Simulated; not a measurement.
# BO (doublet): from Hartree-Fock to the top rungs at distance B1–O2 = 4.023 Å, 6-31G, part 2 of 4

Gaussian basis; 6-31G, core rule «outside noble gas», up to 2 orbitals frozen. The steps go on from the part before.

**10. CCSDTQ on UHF**

in.yaml

```yaml
crystal:
  periodic: [false, false, false]
  atoms:
    - {symbol: B, position_ang: [0.000000, 0.000000, 0.000000]}
    - {symbol: O, position_ang: [0.000000, 0.000000, 4.023000]}
basis:
  gaussian: {orbitals: 6-31G}
magnetization: {spin_polarized: true, initial_magnetization: 1}
correlation: {method: ccsdtq, electrons: outside_noble_gas}
```

The run is started by

```
$ dft run in.yaml --threads 1 --pin off --events-out ev --progress --plain --max-ram 2393MiB
```

What it wrote:

```text
Functional definition: HF
  name "HF"
  cite "Fock, Z. Phys. 61, 126 (1930) doi:10.1007/BF01340294"
  parent pbe
  exchange = exact_x
  correlation = 0
312 factors; integrals over basis functions are off by at most 1.4e-7 eV
mean field evaluation 1: about -2694.5228 eV, gradient 2.0e1 eV
mean field evaluation 2: about -2694.5238 eV, gradient 2.0e1 eV
mean field evaluation 4: about -2695.5515 eV, gradient 1.3e1 eV
mean field evaluation 8: about -2696.2776 eV, gradient 1.2e1 eV
mean field evaluation 16: about -2702.0969 eV, gradient 1.8e-3 eV
mean field evaluation 32: about -2696.9031 eV, gradient 3.0e0 eV
mean field evaluation 64: about -2700.9184 eV, gradient 2.7e-4 eV
mean field evaluation 96: about -2702.0981 eV, gradient 1.9e-8 eV
mean field evaluation 128: about -2702.0989 eV, gradient 4.9e-1 eV
mean field evaluation 160: about -2702.0907 eV, gradient 1.1e0 eV
mean field evaluation 192: about -2702.0863 eV, gradient 1.5e-1 eV
mean field evaluation 224: about -2702.0825 eV, gradient 6.9e-2 eV
mean field evaluation 256: about -2702.0961 eV, gradient 2.9e-2 eV
mean field evaluation 288: about -2702.0981 eV, gradient 1.2e-2 eV
mean field evaluation 320: about -2702.0981 eV, gradient 3.4e-2 eV
mean field evaluation 352: about -2702.0732 eV, gradient 1.0e-3 eV
mean field evaluation 384: about -2702.0764 eV, gradient 6.4e-2 eV
mean field evaluation 416: about -2702.0856 eV, gradient 3.5e-2 eV
mean field evaluation 448: about -2700.9076 eV, gradient 3.2e-1 eV
mean field evaluation 480: about -2700.9092 eV, gradient 1.0e-3 eV
mean field evaluation 512: about -2702.0969 eV, gradient 1.1e-3 eV
mean field evaluation 544: about -2702.0854 eV, gradient 8.4e-3 eV
mean field evaluation 576: about -2702.0980 eV, gradient 8.2e-2 eV
mean field evaluation 608: about -2700.9092 eV, gradient 3.6e-3 eV
mean field evaluation 640: about -2700.9168 eV, gradient 1.5e-1 eV
mean field evaluation 672: about -2700.9169 eV, gradient 3.0e-3 eV
mean field evaluation 704: about -2700.8944 eV, gradient 2.4e-2 eV
mean field evaluation 736: about -2700.9031 eV, gradient 3.3e-3 eV
mean field evaluation 768: about -2700.6010 eV, gradient 5.4e0 eV
mean field evaluation 800: about -2700.9169 eV, gradient 7.6e-3 eV
mean field evaluation 832: about -2702.0808 eV, gradient 1.0e0 eV
mean field evaluation 864: about -2702.0854 eV, gradient 9.0e-4 eV
mean field evaluation 896: about -2702.0823 eV, gradient 1.1e-3 eV
mean field evaluation 928: about -2702.0969 eV, gradient 5.0e-4 eV
mean field evaluation 960: about -2700.9162 eV, gradient 2.5e-1 eV
mean field evaluation 992: about -2700.8465 eV, gradient 2.7e0 eV
mean field evaluation 1024: about -2700.9066 eV, gradient 1.2e-3 eV
mean field evaluation 1056: about -2700.8935 eV, gradient 2.5e-1 eV
mean field evaluation 1088: about -2700.9051 eV, gradient 2.5e-1 eV
mean field evaluation 1120: about -2700.3493 eV, gradient 8.8e0 eV
mean field evaluation 1152: about -2702.0854 eV, gradient 2.9e-3 eV
mean field evaluation 1184: about -2701.9813 eV, gradient 2.5e0 eV
mean field evaluation 1216: about -2700.9031 eV, gradient 7.2e-3 eV
mean field evaluation 1248: about -2700.9098 eV, gradient 6.7e-1 eV
mean field evaluation 1280: about -2700.9036 eV, gradient 4.4e-3 eV
mean field evaluation 1312: about -2700.9064 eV, gradient 1.3e-1 eV
mean field evaluation 1344: about -2700.8860 eV, gradient 1.2e0 eV
mean field evaluation 1376: about -2698.4089 eV, gradient 5.3e0 eV
mean field evaluation 1408: about -2698.7112 eV, gradient 3.8e-3 eV
mean field evaluation 1440: about -2702.0981 eV, gradient 1.8e-4 eV
mean field evaluation 1472: about -2702.0854 eV, gradient 1.3e-2 eV
mean field evaluation 1504: about -2702.0969 eV, gradient 3.3e-4 eV
mean field evaluation 1536: about -2700.9056 eV, gradient 2.0e-1 eV
mean field evaluation 1568: about -2700.5338 eV, gradient 6.4e0 eV
mean field evaluation 1600: about -2700.9066 eV, gradient 7.0e-3 eV
mean field evaluation 1632: about -2700.8996 eV, gradient 4.0e-1 eV
mean field evaluation 1664: about -2700.9066 eV, gradient 3.6e-4 eV
mean field evaluation 1696: about -2698.7296 eV, gradient 5.5e-3 eV
mean field evaluation 1728: about -2698.6985 eV, gradient 1.5e-1 eV
mean field evaluation 1760: about -2698.6886 eV, gradient 2.0e-3 eV
mean field evaluation 1792: about -2702.0701 eV, gradient 1.6e0 eV
mean field evaluation 1824: about -2700.8967 eV, gradient 6.4e-1 eV
mean field evaluation 1856: about -2700.9171 eV, gradient 4.6e-4 eV
mean field evaluation 1888: about -2700.9184 eV, gradient 3.2e-3 eV
mean field evaluation 1920: about -2700.8944 eV, gradient 5.0e-2 eV
mean field evaluation 1952: about -2698.7112 eV, gradient 1.0e-2 eV
mean field evaluation 1984: about -2698.6870 eV, gradient 2.6e-3 eV
mean field evaluation 2016: about -2700.9000 eV, gradient 7.1e-2 eV
mean field -2702.09812534 eV, -99.3002745584 hartree, gradient 7.9e-11 eV, S^2 1.754020; 43 other end points of the search recorded, 0 dependent functions left out
determinant -2702.09812534 eV, -99.3002745584 hartree, with singles and doubles -2704.81523320 eV, -99.4001264306 hartree
determinant -2702.09691453 eV, -99.3002300617 hartree, with singles and doubles -2704.81637939 eV, -99.4001685522 hartree
determinant -2702.08542227 eV, -99.2998077291 hartree, with singles and doubles -2704.80101855 eV, -99.3996040517 hartree
determinant -2702.08227207 eV, -99.2996919616 hartree, with singles and doubles -2704.79773555 eV, -99.3994834036 hartree
determinant -2702.07322373 eV, -99.2993594410 hartree, with singles and doubles -2704.78946246 eV, -99.3991793734 hartree
determinant -2700.91838484 eV, -99.2569198948 hartree, with singles and doubles -2704.42572801 eV, -99.3858123787 hartree
determinant -2700.91707090 eV, -99.2568716081 hartree, with singles and doubles -2704.43435671 eV, -99.3861294778 hartree
determinant -2700.91690670 eV, -99.2568655739 hartree, with singles and doubles -2704.43502018 eV, -99.3861538597 hartree
determinant -2700.90918746 eV, -99.2565818971 hartree, with singles and doubles -2704.51417796 eV, -99.3890628546 hartree
determinant -2700.90659761 eV, -99.2564867218 hartree, with singles and doubles -2704.47115880 eV, -99.3874819295 hartree
determinant -2700.90595300 eV, -99.2564630329 hartree, with singles and doubles -2704.51382811 eV, -99.3890499977 hartree
determinant -2700.90356018 eV, -99.2563750983 hartree, with singles and doubles -2704.49260205 eV, -99.3882699546 hartree
determinant -2700.90348702 eV, -99.2563724100 hartree, with singles and doubles -2704.49285359 eV, -99.3882791983 hartree
determinant -2700.90308617 eV, -99.2563576787 hartree, with singles and doubles -2704.51204713 eV, -99.3889845478 hartree
determinant -2700.89439016 eV, -99.2560381065 hartree, with singles and doubles -2704.49562124 eV, -99.3883809074 hartree
determinant -2698.72964701 eV, -99.1764852630 hartree, with singles and doubles -2702.22785561 eV, -99.3050420578 hartree
determinant -2698.71124534 eV, -99.1758090141 hartree, with singles and doubles -2702.30897541 eV, -99.3080231553 hartree
determinant -2698.70563421 eV, -99.1756028090 hartree, with singles and doubles -2702.30567977 eV, -99.3079020431 hartree
determinant -2698.68862082 eV, -99.1749775783 hartree, with singles and doubles -2702.27973605 eV, -99.3069486289 hartree
determinant -2698.68700114 eV, -99.1749180562 hartree, with singles and doubles -2702.30746932 eV, -99.3079678075 hartree
determinant -2696.97323304 eV, -99.1119382401 hartree, with singles and doubles -2700.86161161 eV, -99.2548335170 hartree
determinant -2702.09812534 eV, -99.3002745584 hartree, with singles and doubles -2704.81523428 eV, -99.4001264700 hartree
determinant -2702.09691453 eV, -99.3002300617 hartree, with singles and doubles -2704.81626469 eV, -99.4001643372 hartree
determinant -2702.08542227 eV, -99.2998077291 hartree, with singles and doubles -2704.80106156 eV, -99.3996056325 hartree
determinant -2702.08227207 eV, -99.2996919616 hartree, with singles and doubles -2704.79785037 eV, -99.3994876232 hartree
determinant -2702.07322373 eV, -99.2993594410 hartree, with singles and doubles -2704.78953501 eV, -99.3991820394 hartree
determinant -2700.91838484 eV, -99.2569198948 hartree, with singles and doubles -2704.48736156 eV, -99.3880773698 hartree
determinant -2700.91707090 eV, -99.2568716081 hartree, with singles and doubles -2704.48960051 eV, -99.3881596500 hartree
determinant -2700.91690670 eV, -99.2568655739 hartree, with singles and doubles -2704.48947111 eV, -99.3881548943 hartree
determinant -2700.90918746 eV, -99.2565818971 hartree, with singles and doubles -2704.48142731 eV, -99.3878592902 hartree
determinant -2700.90659761 eV, -99.2564867218 hartree, with singles and doubles -2704.47536443 eV, -99.3876364834 hartree
determinant -2700.90595300 eV, -99.2564630329 hartree, with singles and doubles -2704.47520535 eV, -99.3876306373 hartree
determinant -2700.90356018 eV, -99.2563750983 hartree, with singles and doubles -2704.47228325 eV, -99.3875232522 hartree
determinant -2700.90348702 eV, -99.2563724100 hartree, with singles and doubles -2704.47228325 eV, -99.3875232522 hartree
determinant -2700.90308617 eV, -99.2563576787 hartree, with singles and doubles -2704.47217251 eV, -99.3875191825 hartree
determinant -2700.89439016 eV, -99.2560381065 hartree, with singles and doubles -2704.46519415 eV, -99.3872627328 hartree
determinant -2696.97323304 eV, -99.1119382401 hartree, with singles and doubles -2704.78374094 eV, -99.3989691114 hartree
2 core orbitals not correlated: weight in the atoms' cores, before any rotation towards them, 1.000 or more for the frozen orbitals, at most 0.000 for the correlated occupied ones
[... 1 line left out ...]
second order -1.98042565 eV of doubles, -0.00000000 eV of singles
[... 333 lines left out ...]
the amplitudes didn't converge, or were refused; trying again from the screening CCSD amplitudes
[... 320 lines left out ...]
Error: not converged in 300 cycles: update norm 2.687e-3, energy change 1.082e-7 eV, smallest ratio of the change in the update to the step in singles and doubles: 4.3e-4
```

Wall time 7.3 min (1 thread of Arm Neoverse V1, shared host); peak memory 0.29 GiB.

The run did not converge; it gives no energy for the table.

(Continued in part 3 of 4.)
